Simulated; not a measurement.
### Question
SnTe (rock salt, space group No. 225) is relaxed with r²SCAN (plane waves, PAW). What lattice parameters of the conventional cell result?

### Answer
a = 6.376 Å.

### Question
Is it a metal or does it have a gap at this level?

### Answer
A gap of 0.14 eV, direct.

Measured, for comparison: gap (eV) 0.30 [bulk gap, ARPES or transport; 0 K or low temperature; 4 K; as given in Yoichi Ando, Journal of the Physical Society of Japan (2013), arXiv:1304.5693] against 0.14; a (Å) 6.316 [room temperature; as given in Ayanesh Maiti, Ankita Singh, Kartik K. Iyer et al., Applied Physics Letters (2022), arXiv:2109.01420] against 6.376. The calculation is for a static lattice.

Space group Fm-3m (rock salt). The r²SCAN relaxation kept the symmetry of its start. On the 8×8×8 k-mesh used, the zone-centre transverse optical phonon is imaginary; with so small a gap this soft mode is sensitive to the mesh, so one mesh does not settle whether the phase is dynamically unstable at this level. Scalar-relativistic: spin–orbit coupling is off unless named, which matters more the heavier the elements.

Potentials: the earlier of the program's two PAW sets. The files were generated under PBE; for other functionals the program regenerates the frozen cores, and for LDA and PBEsol the local potential too.
